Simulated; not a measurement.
Tetradymite Sb2Te3, treated with PBE (plane waves, PAW).

Total energies, extrapolated to zero smearing (they compare only within this program, potentials and cutoff):

```
system                       energy (eV/atom)
---------------------------  ----------------
tetradymite Sb2Te3, relaxed        -6781.9013
rhombohedral A7 Sb                 -6484.4894
trigonal Te                        -6979.9592
```

**Question.** Work out the formation enthalpy per atom.

**Answer.** ΔH_f ≈ ΔE = -6781.9013 − [2 × (-6484.4894) + 3 × (-6979.9592)]/5 = -0.130 eV/atom (0 K, no vibrations). The reference value is -0.117 ± 0.003 eV/atom (measured, 298 K, copied from a table, unchecked, not corrected to a static lattice; as tabulated in Wang et al. (2021), doi:10.1038/s41598-021-94550-5), a difference of -0.013 eV/atom.

Spin–orbit coupling is left out; its size isn't shown.

The PAW data were made under PBE.

Note: for a layered or molecular solid the relaxed cell lies over 5 % above the published volume, where the minimum can be shallow. Note: an element that serves as reference has a cell well above its measured volume. Note: the cell comes from a level without a dispersion term, which matters for the spacing of layers, chains or molecules.

The program is an electronic-structure code.
